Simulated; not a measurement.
# Data sheet: Re (DFT)

Re:
```
Re
1.0
    2.73827     0.00000     0.00000
   -1.36913     2.37141     0.00000
    0.00000     0.00000     4.41497
Re
2
Direct
  0.33333   0.66667   0.25000
  0.66667   0.33333   0.75000
```

Space group P6_3/mmc (No. 194), hcp (Mg type); conventional cell a = b = 2.7383 Å, c = 4.4150 Å, α = β = 90.00°, γ = 120.00°.

Method: LDA (plane waves, PAW). Geometry: relaxed at this level of theory. Other levels are named where they apply.

Cell and energy:

* **Volume per atom**: 14.33 Å³
* **Density**: 21.57 g/cm³

Electronic structure:

* **Electronic character**: metallic (no gap)
* **Density of states at the Fermi level**: 0.75 states/eV per atom (mean over ±0.08 eV)

Mechanics:

- Bulk modulus (Birch–Murnaghan fit): 404 GPa
- Pressure derivative B′: 4.4
- Elastic constants (relaxed ions, GPa): C11 = 664, C12 = 298, C13 = 249, C33 = 723, C44 = 179
- Mechanical stability: stable (all eigenvalues of C positive)
- Hill bulk and shear moduli: 405 and 191 GPa
- Young's modulus: 494 GPa
- Poisson's ratio: 0.30
- Debye temperature from the elastic constants: 407 K

Phonons:

Highest zone-centre frequency: 3.65 THz
Zone-centre stability: no imaginary mode at Γ

Measured values beside these (the calculation is for a static lattice, so differences also hold thermal and zero-point effects unless the basis says static lattice):

| quantity | measured | LDA | basis and source |
|---|---|---|---|
| V (Å³/atom) | 14.62 | 14.33 | static lattice; 0 K; as given in K. Lejaeghere, V. Van Speybroeck, G. Van Oost et al., Critical reviews in solid state and materials sciences (2013), arXiv:1204.2733 |
| B₀ (GPa) | 369 | 404 | static lattice; 0 K; zero-point energy and finite temperature contributions removed; as given in Vázquez-Parga, Fernández-Martínez, Viñes, J. Chem. Theory Comput. (2023), doi:10.1021/acs.jctc.3c00612 |
| C11 (GPa) | 616 | 664 | temperature not stated; as given in Michael J. Mehl, Dimitrios A. Papaconstantopoulos, Physical review. B, Condensed matter (1996), arXiv:mtrl-th/9602003 |
| C12 (GPa) | 273 | 298 | temperature not stated; as given in Michael J. Mehl, Dimitrios A. Papaconstantopoulos, Physical review. B, Condensed matter (1996), arXiv:mtrl-th/9602003 |
| C13 (GPa) | 206 | 249 | temperature not stated; as given in Michael J. Mehl, Dimitrios A. Papaconstantopoulos, Physical review. B, Condensed matter (1996), arXiv:mtrl-th/9602003 |
| C33 (GPa) | 683 | 723 | temperature not stated; as given in Michael J. Mehl, Dimitrios A. Papaconstantopoulos, Physical review. B, Condensed matter (1996), arXiv:mtrl-th/9602003 |
| C44 (GPa) | 161 | 179 | temperature not stated; as given in Michael J. Mehl, Dimitrios A. Papaconstantopoulos, Physical review. B, Condensed matter (1996), arXiv:mtrl-th/9602003 |

Symmetry was held in the LDA relaxation. No spin polarisation was allowed. As this level gives no gap, shear constants depend on the k-mesh and smearing (Fermi–Dirac, 0.1 eV here). As this level gives no gap, phonon frequencies hold no LO–TO term and depend on the k-mesh and smearing (Fermi–Dirac, 0.1 eV here). Axis ratios of metals converge slowly with the k-mesh, so a and c are less sure than the volume. Spin–orbit coupling is left out wherever it is not named.

Potentials: the earlier of the program's two PAW sets. The files were generated under PBE; for other functionals the program regenerates the frozen cores, and for LDA and PBEsol the local potential too.
